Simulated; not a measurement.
## Zr$_{3}$N$_{4}$: computed property card

Zr$_{3}$N$_{4}$:
```xyz
14
Lattice="-3.3513 3.3513 3.3513 3.3513 -3.3513 3.3513 3.3513 3.3513 -3.3513" Properties=species:S:1:pos:R:3 pbc="T T T"
Zr     2.5135     0.0000     1.6756
Zr     0.8378     0.0000     5.0269
Zr     1.6756     2.5135     0.0000
Zr     5.0269     0.8378     0.0000
Zr     0.0000     1.6756     2.5135
Zr     0.0000     5.0269     0.8378
N      0.4752     0.4752     0.4752
N     -0.4752     2.8760     0.4752
N      2.8760     0.4752    -0.4752
N      0.4752    -0.4752     2.8760
N      2.1509     2.1509     2.1509
N      1.2004     4.5517    -1.2004
N     -1.2004     1.2004     4.5517
N      4.5517    -1.2004     1.2004
```

Space group I-43d (No. 220); conventional cell a = 6.7026 Å, b = 6.7026 Å, c = 6.7026 Å, α = 90.00°, β = 90.00°, γ = 90.00°.

Method: PBEsol in a plane-wave PAW code. Structure relaxed to zero pressure with the same functional. Other levels are named where they apply.

### Cell and energy

```json
{
 "volume_per_atom": "10.75 Å³",
 "density": "7.27 g/cm³",
 "Formation energy from the elements (no fitted shifts)": "-161 kJ/mol of atoms"
}
```

### Electronic structure

```json
{
 "band_gap": "0.76 eV (direct)",
 "valence_band_maximum": "at Γ",
 "conduction_band_minimum": "at Γ",
 "Electron effective mass, band 1 of 2 at the edge": "0.42 along [100], 0.38 along [110], 0.35 along [111] (mₑ)",
 "Electron effective mass, band 2 of 2 at the edge": "0.30 along [100], 0.32 along [110], 0.35 along [111] (mₑ)",
 "HSE06 gap on the PBEsol cell": "1.68 eV",
 "Gap with spin–orbit coupling": "0.73 eV"
}
```

### Mechanics

```json
{
  "Elastic constants (relaxed ions, GPa)": "C11 = 436, C12 = 150, C44 = 141",
  "mechanical_stability": "stable (all eigenvalues of C positive)",
  "hill_bulk_and_shear_moduli": "245 and 142 GPa",
  "Young's modulus": "356 GPa",
  "Poisson's ratio": "0.26",
  "debye_temperature_from_the_elastic_constants": "662 K",
  "Piezoelectric stress constants (proper, relaxed ions, C/m²)": "e14 = e25 = e36 = -1.12"
}
```

### Dielectric response

```json
{
 "Electronic dielectric constant ε∞ (DFPT)": "13.2",
 "Born charges (a third of the trace)": "Zr +4.96, N -3.72 e"
}
```

### Charges

```json
{
  "bader_charges": "Zr +2.17, N -1.63 e"
}
```

Measured values beside these (the calculation is for a static lattice, so differences also hold thermal and zero-point effects unless the basis says static lattice):

| quantity | measured | PBEsol | basis and source |
|---|---|---|---|
| gap (eV) | 1.60 | 0.76 (0.73 with spin–orbit coupling); HSE06 1.68 | N 1s X-ray absorption and emission; sample bears oxygen; temperature not stated; as given in Mikhail Yablonskikh, Dmytro Dzivenko, Judith Bourguille et al., physica status solidi (a) (2013), doi:10.1002/pssa.201330338 |

Symmetry was held in the PBEsol relaxation. The run is not spin-polarised. Signs of piezoelectric constants follow the polarity of the cell as given. The references are the lowest solids computed at this level, not always the standard phases (solids in place of the gases). Scalar-relativistic: spin–orbit coupling is off unless named, which matters more the heavier the elements.

Potentials: the later of the program's two PAW sets.
